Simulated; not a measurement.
# CH₂OS₂: one molecule under many settings

Aim: run CH₂OS₂ under a spread of inputs, and see what each costs and gives.

The runs use an electronic-structure code, Gaussian basis; the settings change from run to run.

**1. The geometry**

The geometry comes from an earlier relaxation with PBE0-D4 in a triple-zeta def2 set; it is a stationary point.

6 atoms, charge 0, spin multiplicity 1.

Atoms are counted from 1 here; the program's logs count them from 0.

Bond lengths: O1–C2 1.332 Å, O1–H5 0.970 Å, C2–S3 1.627 Å, C2–S4 1.734 Å, S4–H6 1.346 Å. Angles: C2–O1–H5 106.4°, O1–C2–S3 124.6°, O1–C2–S4 113.2°, S3–C2–S4 122.2°, C2–S4–H6 96.7°.

**2. PBE0-DH/ANO-RCC-VTZP**

This run has finite nuclei.

Input file in.yaml:

```yaml
crystal:
  periodic: [false, false, false]
  atoms:
    - {symbol: O, position_ang: [0.759351, 0.428115, -0.617175]}
    - {symbol: C, position_ang: [0.075389, -0.296784, 0.266394]}
    - {symbol: S, position_ang: [0.731783, -1.414396, 1.250139]}
    - {symbol: S, position_ang: [-1.621214, 0.063015, 0.278337]}
    - {symbol: H, position_ang: [1.685418, 0.150005, -0.541565]}
    - {symbol: H, position_ang: [-1.588727, 1.006047, -0.682127]}
basis:
  gaussian: {orbitals: ANO-RCC-VTZP, nuclear_model: gaussian}
hamiltonian: {xc: {name: PBE0-DH}}
```

On the command line:

```console
$ dft run in.yaml --threads 2 --pin off --events-out ev --progress --plain --max-ram 4352MiB
```

Output:

```text
Functional definition: PBE0-DH
  name "PBE0-DH"
  cite "Brémond & Adamo, J. Chem. Phys. 135, 024106 (2011) doi:10.1063/1.3604569"
  cite "Perdew, Burke & Ernzerhof, Phys. Rev. Lett. 77, 3865 (1996) doi:10.1103/PhysRevLett.77.3865"
  parameter a = 1/2
  parameter c = 1/8
  exchange = (1 - a)*pbe_x + a*exact_x
  correlation = (1 - c)*pbe_c + c*(mp2_os + mp2_ss)
958 factors; integrals over basis functions are off by at most 1.2e-3 eV
mean field evaluation 1: about -24833.0241 eV, gradient 3.4e1 eV
mean field evaluation 2: about -24833.4303 eV, gradient 3.4e1 eV
mean field evaluation 4: about -24835.4138 eV, gradient 4.7e0 eV
mean field evaluation 8: about -24835.4742 eV, gradient 7.3e-1 eV
mean field evaluation 16: about -24835.4756 eV, gradient 3.2e-4 eV
mean field -24835.47555884 eV, -912.6868926976 hartree, gradient 5.6e-6 eV, S^2 0.000000; 0 other end points of the search recorded, 0 dependent functions left out
12 core orbitals not correlated: weight in the atoms' cores, before any rotation towards them, 1.000 or more for the frozen orbitals, at most 0.000 for the correlated occupied ones
reference -24835.47558715 eV, -912.6868937380 hartree; 12, 12 occupied and 132, 132 virtual orbitals, 958 factors
second order -25.34712157 eV of doubles, -0.00000000 eV of singles
Total energy: -24838.64397735 eV, -912.8033299301 hartree
Relativity: scalar
```

It took 10 s on 2 threads of Arm Neoverse V1, shared host.

**3. revPBE/6-31++G****

This run has a point charge of -1.00 e beside it.

Changes to in.yaml since step 2:

```diff
@@ -10,3 +10,4 @@
 basis:
-  gaussian: {orbitals: ANO-RCC-VTZP, nuclear_model: gaussian}
-hamiltonian: {xc: {name: PBE0-DH}}
+  gaussian: {orbitals: "6-31++G**", point_charges: [{charge: -1.00, position_ang: [4.738, -0.071, 0.680]}]}
+hamiltonian: {xc: {name: revPBE}}
+output: {forces: true}
```

Same command.

Output, shortened:

```text
Functional definition: revPBE
  name "revPBE"
  cite "Zhang & Yang, Phys. Rev. Lett. 80, 890 (1998) doi:10.1103/PhysRevLett.80.890"
  cite "Perdew, Burke & Ernzerhof, Phys. Rev. Lett. 77, 3865 (1996) doi:10.1103/PhysRevLett.77.3865"
[...]
958 factors; their error is unknown
[...]
mean field -24781.94023246 eV, -910.7195057406 hartree, gradient 1.9e-5 eV, S^2 0.000000; 0 other end points of the search recorded, 0 dependent functions left out
[...]
reference -24781.94030585 eV, -910.7195084376 hartree; 24, 24 occupied and 72, 72 virtual orbitals, 958 factors
Total energy: -24781.94030585 eV, -910.7195084376 hartree
Atom 0 at     0.759351     0.428115    -0.617175 Å, force    -0.221072     0.756804    -0.836194 eV/Å
Atom 1 at     0.075389    -0.296784     0.266394 Å, force     0.325724    -0.355210     0.267256 eV/Å
Atom 2 at     0.731783    -1.414396     1.250139 Å, force     0.237522    -0.817609     0.714816 eV/Å
Atom 3 at    -1.621214     0.063015     0.278337 Å, force    -1.106392     0.080019     0.176302 eV/Å
Atom 4 at     1.685418     0.150005    -0.541565 Å, force     1.071641    -0.077209     0.142161 eV/Å
Atom 5 at    -1.588727     1.006047    -0.682127 Å, force    -0.107421     0.344190    -0.301436 eV/Å
Dipole moment:     0.404821     0.341608    -0.360241 e Å
```

Wall time 2 s (2 threads of Arm Neoverse V1, shared host).

Largest force 1.149 eV/Å, dipole 3.08 D.

**4. rPW86-PBE/x2c-TZVPPall**

Options: charge +1, multiplicity 2, density fitting with def2-universal-jkfit.

Changes to in.yaml since step 3:

```diff
@@ -10,4 +10,5 @@
 basis:
-  gaussian: {orbitals: "6-31++G**", point_charges: [{charge: -1.00, position_ang: [4.738, -0.071, 0.680]}]}
-hamiltonian: {xc: {name: revPBE}}
-output: {forces: true}
+  gaussian: {orbitals: x2c-TZVPPall, fitting: {mean_field: def2-universal-jkfit}}
+total_charge: 1
+magnetization: {spin_polarized: true, initial_magnetization: 1}
+hamiltonian: {xc: {name: rPW86-PBE}}
```

Same command.

Output:

```text
Functional definition: rPW86-PBE
  name "rPW86-PBE"
  cite "Murray, Lee & Langreth, J. Chem. Theory Comput. 5, 2754 (2009) doi:10.1021/ct900365q"
  cite "Perdew, Burke & Ernzerhof, Phys. Rev. Lett. 77, 3865 (1996) doi:10.1103/PhysRevLett.77.3865"
  parent pbe
  exchange = rpw86_x
  correlation = pbe_c
444 factors; integrals over basis functions are off by at most 1.3e0 eV
mean field evaluation 1: about -24843.6545 eV, gradient 7.7e1 eV
mean field evaluation 2: about -24608.8520 eV, gradient 1.8e2 eV
mean field evaluation 4: about -24855.0612 eV, gradient 4.9e1 eV
mean field evaluation 8: about -24867.1702 eV, gradient 3.7e0 eV
mean field evaluation 16: about -24867.2621 eV, gradient 2.8e-2 eV
mean field evaluation 32: about -24867.2698 eV, gradient 3.1e-5 eV
mean field -24867.26977534 eV, -913.8553086030 hartree, gradient 3.0e-6 eV, S^2 0.754832; 4 other end points of the search recorded, 0 dependent functions left out
reference -24867.26986285 eV, -913.8553118187 hartree; 24, 23 occupied and 150, 151 virtual orbitals, 444 factors
Total energy: -24867.26986285 eV, -913.8553118187 hartree
Relativity: scalar
```

It took 24 s on 2 threads of Arm Neoverse V1, shared host.

⟨S²⟩ 0.755.

**5. B3LYP5/aug-pcseg-2**

Options: high accuracy.

Changes to in.yaml since step 4:

```diff
@@ -10,5 +10,5 @@
 basis:
-  gaussian: {orbitals: x2c-TZVPPall, fitting: {mean_field: def2-universal-jkfit}}
-total_charge: 1
-magnetization: {spin_polarized: true, initial_magnetization: 1}
-hamiltonian: {xc: {name: rPW86-PBE}}
+  gaussian: {orbitals: aug-pcseg-2}
+hamiltonian: {xc: {name: B3LYP5}}
+accuracy: high
+output: {forces: true}
```

Launched as before.

Output, shortened:

```text
Functional definition: B3LYP5
  name "B3LYP5"
  cite "Stephens, Devlin, Chabalowski & Frisch, J. Phys. Chem. 98, 11623 (1994) doi:10.1021/j100096a001"
  cite "Becke, Phys. Rev. A 38, 3098 (1988) doi:10.1103/PhysRevA.38.3098"
  cite "Lee, Yang & Parr, Phys. Rev. B 37, 785 (1988) doi:10.1103/PhysRevB.37.785"
  cite "Vosko, Wilk & Nusair, Can. J. Phys. 58, 1200 (1980) doi:10.1139/p80-159"
[...]
3705 factors; integrals over basis functions are off by at most 3.2e-9 eV
[...]
mean field -24785.64892062 eV, -910.8557975165 hartree, gradient 5.8e-8 eV, S^2 0.000000; 0 other end points of the search recorded, 0 dependent functions left out
[...]
reference -24785.64895913 eV, -910.8557989319 hartree; 24, 24 occupied and 214, 214 virtual orbitals, 3705 factors
Total energy: -24785.64895913 eV, -910.8557989319 hartree
Atom 0 at     0.759351     0.428115    -0.617175 Å, force     0.257270     0.161433    -0.220728 eV/Å
Atom 1 at     0.075389    -0.296784     0.266394 Å, force    -0.103854    -0.050324     0.073930 eV/Å
Atom 2 at     0.731783    -1.414396     1.250139 Å, force     0.178516    -0.274559     0.237843 eV/Å
Atom 3 at    -1.621214     0.063015     0.278337 Å, force    -0.340315     0.079903    -0.005499 eV/Å
Atom 4 at     1.685418     0.150005    -0.541565 Å, force     0.048251     0.054535    -0.065291 eV/Å
Atom 5 at    -1.588727     1.006047    -0.682127 Å, force    -0.039868     0.029012    -0.020255 eV/Å
Dipole moment:    -0.004834     0.338123    -0.340710 e Å
```

It took 42 s on 2 threads of Arm Neoverse V1, shared host; peak memory 1.6 GiB.

Largest force 0.405 eV/Å, dipole 2.31 D.

**6. wB97M-V/6-31++G****

This run has multiplicity 3, atoms shaken by 0.15 Å, the search for lower states set to off.

Input file in.yaml:

```yaml
crystal:
  periodic: [false, false, false]
  atoms:
    - {symbol: O, position_ang: [0.790928, 0.547110, -0.525716]}
    - {symbol: C, position_ang: [0.120597, -0.172917, 0.243462]}
    - {symbol: S, position_ang: [0.926838, -1.572082, 1.274348]}
    - {symbol: S, position_ang: [-1.560455, 0.124739, 0.396958]}
    - {symbol: H, position_ang: [1.586109, 0.143172, -0.679972]}
    - {symbol: H, position_ang: [-1.502463, 0.994801, -0.780343]}
basis:
  gaussian: {orbitals: "6-31++G**"}
magnetization: {spin_polarized: true, initial_magnetization: 2}
hamiltonian: {xc: {name: wB97M-V}}
scf: {lower_state_search: off}
output: {forces: true}
```

The command is unchanged.

Output, shortened:

```text
Functional definition: wB97M-V
  name "wB97M-V"
  cite "Mardirossian & Head-Gordon, J. Chem. Phys. 144, 214110 (2016) doi:10.1063/1.4952647"
  cite "Becke, J. Chem. Phys. 107, 8554 (1997) doi:10.1063/1.475007"
  cite "Vydrov & Van Voorhis, J. Chem. Phys. 133, 244103 (2010) doi:10.1063/1.3521275"
  # Of w^i u^j: cxij and so on, Table III.
[...]
  gx(w, u) = 1 - cx + cx01*u + cx10*w
  gss(w, u) = css00 + css04*u^4 + css10*w + css20*w^2 + css43*w^4*u^3
  gos(w, u) = cos00 + cos10*w + (cos20 + cos21*u)*w^2 + (cos60 + cos61*u)*w^6
[...]
      + integral(e_c_pw_mod_opposite_spin*gos(b97_w_opposite, b97_u_opposite)) + vv10(b, c)
[...]
837 factors; integrals over basis functions are off by at most 6.9e-4 eV
236 factors; integrals over basis functions are off by at most 1.6e-5 eV
[...]
mean field -24780.26130979 eV, -910.6578064705 hartree, gradient 9.7e-6 eV, S^2 2.004960; 0 other end points of the search recorded, 0 dependent functions left out
[...]
reference -24780.26138722 eV, -910.6578093157 hartree; 25, 23 occupied and 71, 73 virtual orbitals, 837 factors
Total energy: -24780.26138722 eV, -910.6578093157 hartree
Atom 0 at     0.790928     0.547110    -0.525716 Å, force     0.849054     5.177297    -2.965347 eV/Å
Atom 1 at     0.120597    -0.172917     0.243462 Å, force    -2.627289    -5.395202     5.099689 eV/Å
Atom 2 at     0.926838    -1.572082     1.274348 Å, force    -0.890185     1.575352    -1.149347 eV/Å
Atom 3 at    -1.560455     0.124739     0.396958 Å, force    -0.529347     1.537142    -1.666650 eV/Å
Atom 4 at     1.586109     0.143172    -0.679972 Å, force     3.638021    -1.463314    -1.081953 eV/Å
Atom 5 at    -1.502463     0.994801    -0.780343 Å, force    -0.440253    -1.431275     1.763608 eV/Å
Dipole moment:     0.233710     0.078998    -0.276103 e Å
Checks for a lower state left out: stability, starts, cluster_reference, orbital_swaps, neighbouring_geometries, increment
```

It took 15 s on 2 threads of Arm Neoverse V1, shared host.

Largest force 7.875 eV/Å, dipole 1.78 D, ⟨S²⟩ 2.005.

**7. PBE-QIDH/x2c-TZVPPall**

Set apart from the defaults: charge +1, multiplicity 2.

Input file in.yaml:

```yaml
crystal:
  periodic: [false, false, false]
  atoms:
    - {symbol: O, position_ang: [0.759351, 0.428115, -0.617175]}
    - {symbol: C, position_ang: [0.075389, -0.296784, 0.266394]}
    - {symbol: S, position_ang: [0.731783, -1.414396, 1.250139]}
    - {symbol: S, position_ang: [-1.621214, 0.063015, 0.278337]}
    - {symbol: H, position_ang: [1.685418, 0.150005, -0.541565]}
    - {symbol: H, position_ang: [-1.588727, 1.006047, -0.682127]}
basis:
  gaussian: {orbitals: x2c-TZVPPall}
total_charge: 1
magnetization: {spin_polarized: true, initial_magnetization: 1}
hamiltonian: {xc: {name: PBE-QIDH}}
```

Launched as before.

Output, shortened:

```text
Functional definition: PBE-QIDH
  name "PBE-QIDH"
  cite "Brémond, Sancho-García, Pérez-Jiménez & Adamo, J. Chem. Phys. 141, 031101 (2014) doi:10.1063/1.4890314"
  cite "Perdew, Burke & Ernzerhof, Phys. Rev. Lett. 77, 3865 (1996) doi:10.1103/PhysRevLett.77.3865"
[...]
1072 factors; integrals over basis functions are off by at most 6.5e-4 eV
[...]
mean field -24817.41238763 eV, -912.0230833992 hartree, gradient 3.3e-6 eV, S^2 0.762293; 2 other end points of the search recorded, 0 dependent functions left out
12 core orbitals not correlated: weight in the atoms' cores, before any rotation towards them, 1.000 or more for the frozen orbitals, at most 0.000 for the correlated occupied ones
reference -24817.41239706 eV, -912.0230837458 hartree; 12, 11 occupied and 150, 151 virtual orbitals, 1072 factors
second order -21.65431398 eV of doubles, -0.00000000 eV of singles
Total energy: -24824.63050172 eV, -912.2883441994 hartree
Relativity: scalar
```

It took 15 s on 2 threads of Arm Neoverse V1, shared host.

⟨S²⟩ 0.762.

**8. PBE0-DH/6-31G**

Set apart from the defaults: charge +1, multiplicity 2, atoms shaken by 0.03 Å.

Input file in.yaml:

```yaml
crystal:
  periodic: [false, false, false]
  atoms:
    - {symbol: O, position_ang: [0.785086, 0.408593, -0.613916]}
    - {symbol: C, position_ang: [0.062953, -0.305382, 0.234676]}
    - {symbol: S, position_ang: [0.762451, -1.429316, 1.254657]}
    - {symbol: S, position_ang: [-1.638644, 0.055772, 0.239091]}
    - {symbol: H, position_ang: [1.692761, 0.095947, -0.543120]}
    - {symbol: H, position_ang: [-1.598113, 1.005007, -0.684864]}
basis:
  gaussian: {orbitals: 6-31G}
total_charge: 1
magnetization: {spin_polarized: true, initial_magnetization: 1}
hamiltonian: {xc: {name: PBE0-DH}}
output: {forces: true}
```

The command is unchanged.

Output, shortened:

```text
Functional definition: PBE0-DH
  name "PBE0-DH"
  cite "Brémond & Adamo, J. Chem. Phys. 135, 024106 (2011) doi:10.1063/1.3604569"
  cite "Perdew, Burke & Ernzerhof, Phys. Rev. Lett. 77, 3865 (1996) doi:10.1103/PhysRevLett.77.3865"
[...]
546 factors; integrals over basis functions are off by at most 2.5e-4 eV
[...]
mean field -24758.30788611 eV, -909.8510330307 hartree, gradient 2.1e-6 eV, S^2 0.755465; 2 other end points of the search recorded, 0 dependent functions left out
12 core orbitals not correlated: weight in the atoms' cores, before any rotation towards them, 1.000 or more for the frozen orbitals, at most 0.000 for the correlated occupied ones
reference -24758.30789940 eV, -909.8510335191 hartree; 12, 11 occupied and 24, 25 virtual orbitals, 546 factors
second order -11.09070605 eV of doubles, -0.00000000 eV of singles
[...]
Total energy: -24759.69423766 eV, -909.9019805103 hartree
Atom 0 at     0.785086     0.408593    -0.613916 Å, force    -0.030436    -0.588511     0.418533 eV/Å
Atom 1 at     0.062953    -0.305382     0.234676 Å, force    -1.775812     1.871528    -1.260031 eV/Å
Atom 2 at     0.762451    -1.429316     1.254657 Å, force     0.669280    -1.698156     1.523235 eV/Å
Atom 3 at    -1.638644     0.055772     0.239091 Å, force    -0.488673    -1.099787     1.129101 eV/Å
Atom 4 at     1.692761     0.095947    -0.543120 Å, force     1.408246     0.655582    -0.924767 eV/Å
Atom 5 at    -1.598113     1.005007    -0.684864 Å, force     0.217395     0.859345    -0.886071 eV/Å
Dipole moment:     0.388093     0.045923    -0.140689 e Å
```

It took 5.5 s on 2 threads of Arm Neoverse V1, shared host.

Largest force 2.871 eV/Å, ⟨S²⟩ 0.755.

**9. revPBE/aug-cc-pVTZ**

This run has D3(BJ) with three-body dispersion.

Input file in.yaml:

```yaml
crystal:
  periodic: [false, false, false]
  atoms:
    - {symbol: O, position_ang: [0.759351, 0.428115, -0.617175]}
    - {symbol: C, position_ang: [0.075389, -0.296784, 0.266394]}
    - {symbol: S, position_ang: [0.731783, -1.414396, 1.250139]}
    - {symbol: S, position_ang: [-1.621214, 0.063015, 0.278337]}
    - {symbol: H, position_ang: [1.685418, 0.150005, -0.541565]}
    - {symbol: H, position_ang: [-1.588727, 1.006047, -0.682127]}
basis:
  gaussian: {orbitals: aug-cc-pVTZ}
hamiltonian: {xc: {name: revPBE}, dispersion: d3bjatm}
output: {forces: true}
```

The command is unchanged.

Output, shortened:

```text
Functional definition: revPBE
  name "revPBE"
  cite "Zhang & Yang, Phys. Rev. Lett. 80, 890 (1998) doi:10.1103/PhysRevLett.80.890"
  cite "Perdew, Burke & Ernzerhof, Phys. Rev. Lett. 77, 3865 (1996) doi:10.1103/PhysRevLett.77.3865"
[...]
1218 factors; their error is unknown
[...]
mean field -24784.64684497 eV, -910.8189719156 hartree, gradient 1.8e-5 eV, S^2 0.000000; 0 other end points of the search recorded, 0 dependent functions left out
[...]
reference -24784.64691784 eV, -910.8189745934 hartree; 24, 24 occupied and 214, 214 virtual orbitals, 1218 factors
Total energy: -24785.01972590 eV, -910.8326750372 hartree
Atom 0 at     0.759351     0.428115    -0.617175 Å, force     0.102417     0.763558    -0.794436 eV/Å
Atom 1 at     0.075389    -0.296784     0.266394 Å, force    -0.224128    -0.115416     0.166235 eV/Å
Atom 2 at     0.731783    -1.414396     1.250139 Å, force     0.365394    -0.668552     0.594493 eV/Å
Atom 3 at    -1.621214     0.063015     0.278337 Å, force    -0.659809    -0.094386     0.241420 eV/Å
Atom 4 at     1.685418     0.150005    -0.541565 Å, force     0.454760    -0.143913     0.045014 eV/Å
Atom 5 at    -1.588727     1.006047    -0.682127 Å, force    -0.038635     0.258708    -0.252725 eV/Å
Dipole moment:     0.001986     0.347826    -0.352015 e Å
```

Run time: 4.6 s. Hardware: 2 threads of Arm Neoverse V1, shared host.

Largest force 1.107 eV/Å, dipole 2.38 D.

**10. All runs side by side**

```tsv
level	charge	multiplicity	geometry	functions	energy (eV)	time
PBE0-DH/ANO-RCC-VTZP	0	1	relaxed	156	-24838.644	10 s
revPBE/6-31++G**	0	1	relaxed, point charge	96	-24781.940	2 s
rPW86-PBE/x2c-TZVPPall	1	2	relaxed	174	-24867.270	24 s
B3LYP5/aug-pcseg-2	0	1	relaxed	238	-24785.649	42 s
wB97M-V/6-31++G**	0	3	shaken	96	-24780.261	15 s
PBE-QIDH/x2c-TZVPPall	1	2	relaxed	174	-24824.631	15 s
PBE0-DH/6-31G	1	2	shaken	48	-24759.694	5.5 s
revPBE/aug-cc-pVTZ	0	1	relaxed	238	-24785.020	4.6 s
```

**11. Outcome**

| quantity | value |
| --- | --- |
| runs | 8 |
| quickest | revPBE/6-31++G**, 2 s |
| slowest | B3LYP5/aug-pcseg-2, 42 s |
| spread of total energies, same state and geometry | 53.6 eV |
| dipole, same state and geometry | 2.31 to 2.38 D |

**Reading.** B3LYP5/aug-pcseg-2 took 21 times as long as revPBE/6-31++G**. The jobs differ in tasks and options as well as level. Total energies at one charge and spin differ by 54 eV between levels, so only differences within one level mean anything. Some of these runs are scalar-relativistic and others not, which shifts the totals of all-electron atoms past neon by eV; core potentials, where a basis has them, take the core out of the total altogether. At the PBE0-D4/def2-TZVP geometry and in the same state, runs without warnings or point charges leave forces up to 1.11 eV/Å (revPBE/aug-cc-pVTZ).
